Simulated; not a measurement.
According to r²SCAN (plane waves, PAW), Os in the hcp (Mg type) structure (P6_3/mmc) relaxes to a = 2.738 Å, c = 4.319 Å. Os has 12 nearest neighbours from 2.68 Å (anticuboctahedral).

Electronic character: metallic (no gap).

Measured, for comparison: V (Å³/atom) 13.85 [static lattice; 0 K; as given in K. Lejaeghere, V. Van Speybroeck, G. Van Oost et al., Critical reviews in solid state and materials sciences (2013), arXiv:1204.2733] against 14.02. The calculation is for a static lattice.

Symmetry was held in the r²SCAN relaxation. No spin polarisation was allowed. Axis ratios of metals converge slowly with the k-mesh, so a and c are less sure than the volume. Spin–orbit coupling is left out wherever it is not named.

Potentials: the earlier of the program's two PAW sets. The files were generated under PBE; for other functionals the program regenerates the frozen cores, and for LDA and PBEsol the local potential too.
